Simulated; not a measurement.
Property card for Bi

Bi:
```xyz
2
Lattice="2.2623 1.3062 3.8837 -2.2623 1.3062 3.8837 0.0000 -2.6123 3.8837" Properties=species:S:1:pos:R:3 pbc="T T T"
Bi     0.0000     0.0000     2.7572
Bi     0.0000     0.0000     8.8940
```

Space group R-3m (No. 166), A7 (α-As type); conventional cell a = b = 4.5247 Å, c = 11.6512 Å, α = β = 90.00°, γ = 120.00°.

Method: PBEsol (plane waves, PAW). Structure relaxed to zero pressure with the same functional. Other levels are named where they apply.

### Cell and energy

```
Item                  Result
---------------  -----------
Volume per atom     34.43 Å³
Density          10.08 g/cm³
```

### Electronic structure

```
Quantity                                                                                                    Value
------------------------------------  ---------------------------------------------------------------------------
Electronic character                  no gap, with almost no states at the Fermi level (zero-gap or semimetallic)
Density of states at the Fermi level                                 0.02 states/eV per atom (mean over ±0.08 eV)
```

### Mechanics

```
Property                                                                                                       Value
--------------------------------------------  ----------------------------------------------------------------------
Bulk modulus (Birch–Murnaghan fit)                                                                          37.2 GPa
Pressure derivative B′                                                                                           6.9
Elastic constants (relaxed ions, GPa)         C11 = 72.4, C12 = 31.0, C13 = 27.5, C14 = -6.6, C33 = 41.6, C44 = 11.4
Mechanical stability                                                          stable (all eigenvalues of C positive)
Hill bulk and shear moduli                                                                         38.1 and 13.6 GPa
Young's modulus                                                                                             36.6 GPa
Poisson's ratio                                                                                                 0.34
Debye temperature from the elastic constants                                                                   120 K
```

Measured values beside these (the calculation is for a static lattice, so differences also hold thermal and zero-point effects unless the basis says static lattice):

```tsv
quantity	measured	PBEsol	basis and source
V (Å³/atom)	35.13	34.43	static lattice; 0 K; as given in K. Lejaeghere, V. Van Speybroeck, G. Van Oost et al., Critical reviews in solid state and materials sciences (2013), arXiv:1204.2733
B₀ (GPa)	32.1	37.2	static lattice; 0 K; as given in K. Lejaeghere, V. Van Speybroeck, G. Van Oost et al., Critical reviews in solid state and materials sciences (2013), arXiv:1204.2733
C11 (GPa)	69.3	72.4	0 K or low temperature; 4 K; as given in B. Arnaud, S. Lebègue, G. Raffy, Physical review. B. (2016), arXiv:1602.08959
C12 (GPa)	24.5	31.0	0 K or low temperature; 4 K; as given in B. Arnaud, S. Lebègue, G. Raffy, Physical review. B. (2016), arXiv:1602.08959
C13 (GPa)	25.4	27.5	0 K or low temperature; 4 K; as given in B. Arnaud, S. Lebègue, G. Raffy, Physical review. B. (2016), arXiv:1602.08959
C33 (GPa)	40.4	41.6	0 K or low temperature; 4 K; as given in B. Arnaud, S. Lebègue, G. Raffy, Physical review. B. (2016), arXiv:1602.08959
C44 (GPa)	13.5	11.4	0 K or low temperature; 4 K; as given in B. Arnaud, S. Lebègue, G. Raffy, Physical review. B. (2016), arXiv:1602.08959
```

The PBEsol relaxation kept the symmetry of its start. As this level gives no gap, shear constants depend on the k-mesh and smearing (Fermi–Dirac, 0.1 eV here). Axis ratios of metals converge slowly with the k-mesh, so a and c are less sure than the volume. Spin–orbit coupling is left out wherever it is not named.

Potentials: the later of the program's two PAW sets.
